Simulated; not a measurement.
Zinc-blende HgSe was calculated with LC-ωPBE (PAW).

Numerical settings: plane-wave cutoff 460 eV, 8×8×8 k mesh, Fermi–Dirac smearing 0.01 eV, scalar-relativistic PAW data made under PBE.

Pressure at four volumes; x = ln(V/27.845 Å³). One pressure is withheld.

| V (Å³/atom) | x | P (GPa) |
|---|---|---|
| 26.453 | -0.0513 | ? |
| 27.149 | -0.0253 | 1.76 |
| 27.845 | 0.0000 | 0.00 |
| 28.984 | 0.0401 | -2.39 |

**Question.** Pass a parabola P(x) through the three rows shown, estimate the bulk modulus and its pressure derivative near zero pressure, and predict the withheld pressure.

**Answer.** Slopes between the rows: (0.00 − (1.76))/(0.0000 − (-0.0253)) = -69.57 and (-2.39 − (0.00))/(0.0401 − (0.0000)) = -59.60 GPa. Their difference over the span 0.0654 is c = 9.97/0.0654 = 152.4 GPa, so P(x) = 1.76 + (-69.57)(x − (-0.0253)) + 152.4 (x − (-0.0253))(x − (0.0000)). At the middle row B = −dP/dx = −[-69.57 + 152.4 × 0.0253] = 65.7 GPa, and B′ = dB/dP = 2c/B = 4.6. At x = -0.0513 the parabola gives 3.77 GPa; the run gives 3.79 GPa. The Birch–Murnaghan fit to the energies at all volumes has B0 = 65.5 GPa and B′ = 4.7.

Measured, for comparison: bulk modulus 50 GPa (temperature not stated, not corrected to a static lattice, our sources range from 48.5 to 51.6; as tabulated in Toher et al. (2017), arXiv:1611.05714). Computed (rounded) less measured: bulk modulus +31 % (+27 % to +35 % over the range).

Spin–orbit coupling is not included; it can shift volumes and moduli of such heavy elements.

The program is a code for electronic structure.
